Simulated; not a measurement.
Total density of states per atom from LDA (plane waves, PAW), in 0.25 eV bins, energy from the Fermi level:

```
E (eV) | states/eV/atom
    -7.85 | ############## 0.33
    -7.60 | #################### 0.48
    -7.35 | ###### 0.14
    -7.10 | ##### 0.13
    -6.85 | ############### 0.37
    -6.60 | ############# 0.31
    -6.35 | ####### 0.18
    -6.10 |  0.01
    -5.85 |  0.00
    -5.60 |  0.00
    -5.35 | ## 0.05
    -5.10 | ########## 0.25
    -4.85 | ############# 0.32
    -4.60 | ####################### 0.56
    -4.35 | ############# 0.32
    -4.10 | ######################## 0.59
    -3.85 | ######################## 0.59
    -3.60 | ######################## 0.59
    -3.35 | ############################# 0.69
    -3.10 | ##################### 0.52
    -2.85 | ######################## 0.58
    -2.60 | ###################### 0.53
    -2.35 | ####################### 0.55
    -2.10 | ###################### 0.53
    -1.85 | #################### 0.49
    -1.60 | ########################## 0.64
    -1.35 | ##################### 0.51
    -1.10 | ##################### 0.50
    -0.85 | ##################### 0.50
    -0.60 | #################### 0.49
    -0.35 | ####### 0.16
    -0.10 | # 0.02
     0.15 |  0.00
     0.40 |  0.00
     0.65 | ## 0.05
     0.90 | ####### 0.16
     1.15 | ############### 0.37
     1.40 | ############################## 0.72
     1.65 | ###################### 0.54
     1.90 | ################# 0.41
     2.15 | ################ 0.40
     2.40 | ############################## 0.73
     2.65 | ##################### 0.51
     2.90 | ################## 0.43
     3.15 | ################ 0.38
     3.40 | ###################### 0.52
     3.65 | ############################ 0.69
     3.90 | ########################## 0.63
     4.15 | ######################## 0.58
     4.40 | ###################### 0.54
     4.65 | ############################# 0.70
```

**Question.** Pick the material that matches.
A) Ta5As4, I4/m (Ta on 2a, As on 8h, Ta on 8h)
B) CdS, zinc blende
C) GePd, P6/mmm (Pd on 3f, Ge on 1a, Ge on 2d)
D) CdGeAs2, chalcopyrite

**Answer.** D, CdGeAs2, chalcopyrite. Within 0.5 eV of the Fermi level: As 4p 85 %. Projections are on Löwdin-orthogonalised atomic valence shells; empty p or d shells of many metals are not among them.

Space group I-42d (chalcopyrite). The cell was relaxed with LDA under the symmetry of its start; of distortions, only those at the zone centre were tested. The measured gap is 0.57 eV (direct; temperature not stated; as given in Sergey N. Rashkeev, Sukit Limpijumnong, Walter R. L. Lambrecht, Physical review. B, Condensed matter (1999), arXiv:cond-mat/9809378), which this level misses. Spin–orbit coupling is left out wherever it is not named.

Potentials: the later of the program's two PAW sets.
